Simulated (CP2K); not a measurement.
# Cl2H2Si (dichlorosilane): GFN1-xTB

We compute energy and forces of Cl2H2Si (dichlorosilane). 

Program for the calculation: CP2K 2026.2.

**What was measured.**

NIST CCCBDB quotes, for the gas: dipole moment 1.13 D.

How close the calculation comes is told at the end.

### 1 Starting point

Cl2H2Si: 5 atoms, total charge 0, spin state singlet. As SMILES, `Cl[SiH2]Cl`. Geometry: relaxed at PBE0-D4/def2-TZVP.

Bond lengths: Cl1–Si2 2.040 Å, Si2–Cl3 2.040 Å, Si2–H4 1.476 Å, Si2–H5 1.476 Å. Angles: Cl1–Si2–Cl3 110.1°, Cl1–Si2–H4 108.5°, Cl1–Si2–H5 108.5°, Cl3–Si2–H4 108.5°, Cl3–Si2–H5 108.5°, H4–Si2–H5 112.7°.

### 2 Energy and gradient at GFN1-xTB

molecule.xyz reads:

```xyz
5

Cl    -1.036100    -0.393400     1.609300
Si     0.136800    -0.071700    -0.028900
Cl    -0.799200     1.196800    -1.324000
H      0.352000    -1.362200    -0.711200
H      1.396500     0.556600     0.413400
```

cp2k_ase.py reads:

```python
import numpy as np
from ase.io import read
from ase.calculators.cp2k import CP2K

atoms = read("molecule.xyz")
atoms.set_cell([10.4, 10.6, 10.9])
atoms.center()
cp2k_input = """
&FORCE_EVAL
  METHOD QUICKSTEP
  &DFT
    &QS
      METHOD XTB
      EPS_DEFAULT 1.0E-10
      &XTB
        GFN_TYPE 1
        CHECK_ATOMIC_CHARGES F
      &END XTB
    &END QS
    &POISSON
      PERIODIC NONE
      POISSON_SOLVER ANALYTIC
    &END POISSON
    &SCF
      SCF_GUESS ATOMIC
      EPS_SCF 1.0E-06
      MAX_SCF 80
      ADDED_MOS 2
      &DIAGONALIZATION
        ALGORITHM STANDARD
      &END DIAGONALIZATION
      &MIXING
        METHOD BROYDEN_MIXING
        ALPHA 0.3
        NBUFFER 8
      &END MIXING
      &SMEAR ON
        METHOD FERMI_DIRAC
        ELECTRONIC_TEMPERATURE [K] 300
      &END SMEAR
    &END SCF
    &PRINT
      &MOMENTS
        PERIODIC F
        REFERENCE COM
        MAX_MOMENT 1
      &END MOMENTS
      &MO ON
        ENERGIES T
        OCCUPATION_NUMBERS T
        NDIGITS 6
        &EACH
          QS_SCF 0
        &END EACH
        ADD_LAST NUMERIC
      &END MO
      &HIRSHFELD OFF
      &END HIRSHFELD
    &END PRINT
  &END DFT
  &SUBSYS
  &END SUBSYS
&END FORCE_EVAL
"""
cp2k = CP2K(command="cp2k.psmp -s", label="calc", inp=cp2k_input, basis_set=None, basis_set_file=None, potential_file=None, pseudo_potential=None, xc=None, cutoff=None, max_scf=None, charge=None, uks=False,
            force_eval_method=None, print_level="LOW", poisson_solver=None, stress_tensor=False)
atoms.calc = cp2k
print("E / eV:", round(atoms.get_potential_energy(), 6))
forces = atoms.get_forces()
print(np.array2string(forces, precision=5, suppress_small=True))
print("largest force / (eV/A): %.4f" % np.linalg.norm(forces, axis=1).max())
```

Started as:

```
OMP_NUM_THREADS=1 python cp2k_ase.py
```

The log of the run:

```text
E / eV: -315.39088
[[ 0.4032   0.06923 -0.49251]
 [-0.31434  0.14046  0.05204]
 [ 0.33237 -0.39864  0.37163]
 [-0.00952  0.4638   0.2509 ]
 [-0.4117  -0.27484 -0.18206]]
largest force / (eV/A): 0.6403
```

calc.out, shortened:

```text
CP2K| version string:                                       CP2K version 2026.2
[...]
 GLOBAL| Method name                                                        CP2K
[...]
 GLOBAL| Run type                                                   ENERGY_FORCE
[...]
 *** WARNING in qs_kind_types.F:2330 :: Information provided in the input ***
 *** file regarding BASIS for KIND <Cl> will be ignored!                  ***
 *** WARNING in qs_kind_types.F:2330 :: Information provided in the input ***
 *** file regarding BASIS for KIND <Si> will be ignored!                  ***
 *** WARNING in qs_kind_types.F:2330 :: Information provided in the input ***
 *** file regarding BASIS for KIND <H> will be ignored!                   ***
[...]
  *** SCF run converged in    21 steps ***
[...]
 ENERGY| Total FORCE_EVAL ( QS ) energy [hartree]            -11.590402077341281
[...]
```

Run time: 0.89 s. Hardware: 1 thread of Arm Neoverse V1, shared host.

### 3 What came out

At GFN1-xTB:

| quantity | value |
| --- | --- |
| total energy | -11.59040 Eh |
| dipole moment (from atomic charges alone) | 0.63 D |
| HOMO energy | -12.38 eV |
| LUMO energy | -5.01 eV |
| HOMO–LUMO gap | 7.37 eV |
| dispersion energy | -4.54 kJ/mol |

Experiment gives 1.13 D for the dipole moment (NIST CCCBDB), so the computed value is 0.50 D (44 %) too low.
